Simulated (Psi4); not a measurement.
# wB97X-V/cc-pVTZ run of CH3N (SMILES C=N)

What is the vertical ionisation energy of CH3N at wB97X-V/cc-pVTZ? 

The results are computed with Psi4 1.11.

2 further runs of the same task are left out: 2 set aside as unsound or not needed.

**The experiment to reproduce.**

From NIST CCCBDB, for the gas: dipole moment 2 D.

The runs below are set against these values where they give the same quantity.

## Step 1: Starting point

The species is CH3N (5 atoms), meant as a singlet with charge 0. As SMILES, `C=N`. Geometry: relaxed at PBE0-D4/def2-TZVP.

Bond lengths: C1–N2 1.261 Å, C1–H3 1.096 Å, C1–H4 1.092 Å, N2–H5 1.021 Å. Angles: C1–N2–H5 111.0°, N2–C1–H3 124.9°, N2–C1–H4 118.8°, H3–C1–H4 116.3°.

## Step 2: The energy at wB97X-V/cc-pVTZ

File run.py:

```python
import numpy as np
from ase.calculators.psi4 import Psi4
from ase import Atoms

mol = Atoms(['C', 'N', 'H', 'H', 'H'], positions=[
    [-0.037200, -0.386500, 0.038000],
    [0.623200, 0.654300, -0.225900],
    [-1.090200, -0.400600, 0.342700],
    [0.457500, -1.356900, -0.036200],
    [0.046700, 1.489800, -0.118600],
])
calc = Psi4(atoms=mol, method='wb97x-v', basis='cc-pVTZ', memory='1600MB', num_threads=1, charge=0, multiplicity=1, label='psi4-calc', reference='rks')
calc.psi4.set_options({'puream': True, 'e_convergence': 1e-09, 'd_convergence': 1e-08, 'scf_type': 'pk', 'dft_radial_points': 99, 'dft_spherical_points': 590})
mol.calc = calc

print(f'energy: {mol.get_potential_energy():.6f} eV')
```

Run with:

```bash
python run.py
```

psi4-calc.dat:

```text
[...]
  Running in c1 symmetry.
[...]
  Nuclear repulsion =   33.051917185351492
[...]
  Multiplicity = 1
[...]
  Nalpha       = 8
  Nbeta        = 8
[...]
    Number of basis functions: 102
[...]
   @RKS iter   1:   -94.52252732001408   -5.38635e-01   4.87742e-03 ADIIS/DIIS
[...]
   @RKS iter  10:   -94.63058589772710   -2.46843e-11   7.23667e-09 DIIS
[...]
    Orbital Energies [Eh]
    ---------------------
    Doubly Occupied:
       1A    -14.406376     2A    -10.317333     3A     -1.039081
       4A     -0.743345     5A     -0.616778     6A     -0.539943
       7A     -0.441346     8A     -0.375767
[...]
  @RKS Final Energy:   -94.63058589772710
   => Energetics <=
    Nuclear Repulsion Energy =             33.0519171853514919
    One-Electron Energy =                -192.2930751070280166
    Two-Electron Energy =                  73.7680016015703046
    DFT Exchange-Correlation Energy =      -9.2229799910310319
    Empirical Dispersion Energy =           0.0000000000000000
    VV10 Nonlocal Energy =                  0.0655504134101449
    Total Energy =                        -94.6305858977271015
[...]
 Multipole Moments:
 ------------------------------------------------------------------------------------
     Multipole            Electronic (a.u.)      Nuclear  (a.u.)        Total (a.u.)
 ------------------------------------------------------------------------------------
 L = 1.  Multiply by 2.5417464519 to convert [e a0] to [Debye]
 Dipole X            :          0.5634661           -1.2954626           -0.7319965
 Dipole Y            :          0.5011416           -0.6646495           -0.1635079
 Dipole Z            :         -0.1978717            0.4205186            0.2226469
 Magnitude           :                                                    0.7823844
[...]
```

On the terminal:

```text
energy: -2575.029403 eV
```

It took 2.1 min on 1 thread of Intel Xeon Platinum 8175M at 2.50GHz (Skylake/Cascade Lake), shared host; peak memory 0.83 GiB.

## Step 3: The doublet cation, same level

File ch3n.in:

```
memory 1600 MB

molecule {
  1 2
  C
  N 1 1.26057
  H 1 1.096289 2 124.89042
  H 1 1.091746 3 116.2758 2 179.9989
  H 2 1.020748 1 110.97286 4 179.99943
  units angstrom
  symmetry c1
  no_reorient
  no_com
}

set {
  basis                cc-pVTZ
  reference            uks
  puream               true
  e_convergence        1e-09
  d_convergence        1e-08
  scf_type             pk
  dft_radial_points    99
  dft_spherical_points 590
  maxiter              100
}

result, w = energy("wb97x-v", return_wfn=True)
```

Run with:

```bash
psi4 -i ch3n.in -o ch3n.out -n 1
```

ch3n.out:

```text
[...]
  Running in c1 symmetry.
[...]
  Nuclear repulsion =   33.051912446804280
[...]
  Multiplicity = 2
[...]
  Nalpha       = 8
  Nbeta        = 7
[...]
    Number of basis functions: 102
[...]
   @UKS iter   1:   -94.20590928368932   -2.22017e-01   2.31960e-03 ADIIS/DIIS
[...]
   @UKS iter  14:   -94.24145302154149   -3.23723e-11   6.33112e-09 DIIS
[...]
   @S^2 Observed:                7.607288190E-01
[...]
    Orbital Energies [Eh]
    ---------------------
    Alpha Occupied:
       1A    -14.818066     2A    -10.651616     3A     -1.405646
       4A     -1.076290     5A     -0.965015     6A     -0.889988
       7A     -0.791411     8A     -0.768523
    Alpha Virtual:
       9A     -0.238315    10A     -0.109694    11A     -0.062726
      12A     -0.024789    13A      0.048132    14A      0.130070
      15A      0.142952    16A      0.161383    17A      0.188580
      18A      0.265539    19A      0.300366    20A      0.321016
      21A      0.335533    22A      0.342034    23A      0.342820
      24A      0.402994    25A      0.532310    26A      0.575340
[...]
  @UKS Final Energy:   -94.24145302154149
   => Energetics <=
    Nuclear Repulsion Energy =             33.0519124468042804
    One-Electron Energy =                -186.7751939342390699
    Two-Electron Energy =                  68.4674991990248145
    DFT Exchange-Correlation Energy =      -9.0480851798401858
    Empirical Dispersion Energy =           0.0000000000000000
    VV10 Nonlocal Energy =                  0.0624144467086808
    Total Energy =                        -94.2414530215414885
[...]
 Multipole Moments:
 ------------------------------------------------------------------------------------
     Multipole            Electronic (a.u.)      Nuclear  (a.u.)        Total (a.u.)
 ------------------------------------------------------------------------------------
 L = 1.  Multiply by 2.5417464519 to convert [e a0] to [Debye]
 Dipole X            :          0.0000065            0.0000079            0.0000145
 Dipole Y            :         -0.2719730            0.7525340            0.4805610
 Dipole Z            :          0.8537784           -1.3154888           -0.4617105
 Magnitude           :                                                    0.6664198
[...]
```

It took 2.8 min on 1 thread of Intel Xeon Platinum 8175M at 2.50GHz (Skylake/Cascade Lake), shared host; peak memory 0.82 GiB.

## Step 4: Outcome

Level: wB97X-V/cc-pVTZ.

| quantity | value |
| --- | --- |
| singlet CH3N: total energy | -94.63059 Eh |
| singlet CH3N: dipole moment | 1.99 D |
| singlet CH3N: HOMO energy | -10.23 eV |
| singlet CH3N: LUMO energy | 2.12 eV |
| singlet CH3N: HOMO–LUMO gap | 12.35 eV |
| doublet cation: total energy | -94.24145 Eh |
| doublet cation: HOMO energy (highest over α and β) | -20.91 eV |
| doublet cation: LUMO energy (lowest over α and β) | -10.93 eV |
| doublet cation: ⟨S²⟩ | 0.761 |
| vertical ionisation energy (to the doublet cation) | 10.589 eV |

**Reading.** Removing an electron at fixed nuclei costs 10.59 eV (1022 kJ/mol). The negative HOMO energy of the first species, 10.23 eV, lies 0.36 eV below that difference. At wB97X-V/cc-pVTZ: Experiment gives 2.00 D for the dipole moment (NIST CCCBDB), so the computed value is 0.01 D (0.6 %) too low.
